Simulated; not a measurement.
Chalcopyrite AgInSe₂ was calculated with HSE06 (plane waves, PAW).

Settings: plane-wave cutoff 460 eV, 6×6×6 k mesh, Fermi–Dirac smearing 0.01 eV, no spin polarisation, scalar-relativistic PAW data made under PBE.

Cell (relaxed at this level):

```
CELL_PARAMETERS angstrom
     -3.08168     3.08168     5.95430
      3.08168    -3.08168     5.95430
      3.08168     3.08168    -5.95430
ATOMIC_POSITIONS crystal
  Ag 0.00000 0.00000 0.00000
  Ag 0.75000 0.25000 0.50000
  Se 0.37500 0.38444 0.50944
  Se 0.61556 0.12500 0.99056
  Se 0.87500 0.86556 0.49056
  Se 0.13444 0.62500 0.00944
  In 0.50000 0.50000 0.00000
  In 0.25000 0.75000 0.50000
```

Q: Give the computed band gap.

A: 
- band gap: 0.95 eV

Measured, for comparison: band gap 1.24 eV (temperature not stated, not corrected to a static lattice, direct or pseudo-direct at Γ; as tabulated in Ghosh et al. (2024), arXiv:2401.16805).

Note: the relaxation could not lower the start's symmetry, so the cell can be a saddle point above a distorted one.

Spin–orbit coupling is not included.

Computed values are for the static lattice.
